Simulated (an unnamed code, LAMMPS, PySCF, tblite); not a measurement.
# How well does each level of theory give the cohesive energy of rock-salt KCl?

Reference value: 3.37 ± 0.007 eV/atom (measured, zero-point energy (Debye estimate) added; relative to neutral atoms; as tabulated in Doll and Stoll (1997), arXiv:cond-mat/9707218).

Task: What do EIM, IPEA1-xTB, PBE, r²SCAN, HSE06 give, and how far is each from the reference?

Result: 
```tsv
level (code)	value (eV/atom)	cell (Å³/atom)	error (eV/atom)
EIM (LAMMPS)	3.34	30.96	-0.03
IPEA1-xTB (tblite)	5.94	25.23	+2.57
PBE (PySCF)	3.13 ± 0.04	32.45	-0.24
r²SCAN (unnamed code)	3.31	31.15	-0.06
HSE06 (unnamed code)	3.16	31.93	-0.21
```

Leaving aside EIM, IPEA1-xTB, which can be fitted to such values or carry a doubt: Of these levels r²SCAN (-0.06 eV/atom) comes nearest. PBE (-0.24 eV/atom) and HSE06 (-0.21 eV/atom) lie farther off, and PBE's bar of 0.04 eV/atom leaves open which of the two is farthest. Of these only r²SCAN lands within 0.1 eV/atom.

A ± on a computed value is a rough bar: the spread of its extrapolation, a floor set from checks against published values, or a statistical error. IPEA1-xTB: the free atoms are run in the same model without spin. IPEA1-xTB: this parameter set was refitted to ionisation energies, not structures. IPEA1-xTB: the run uses a supercell at the zone centre in place of a k mesh. Each level is taken at its own relaxed cell. Cutoffs and k meshes differ between the levels. The unnamed code's density-functional and Hartree–Fock values are scalar-relativistic unless marked +SOC, with PAW data made under PBE.

Empirical potentials (EIM) are fitted to chosen data, which need not cover the solid at hand: agreement can be built in, and what lay outside the fit can be far off.

Differences are worked out from the printed values.

The unnamed code is a program for electronic structure.
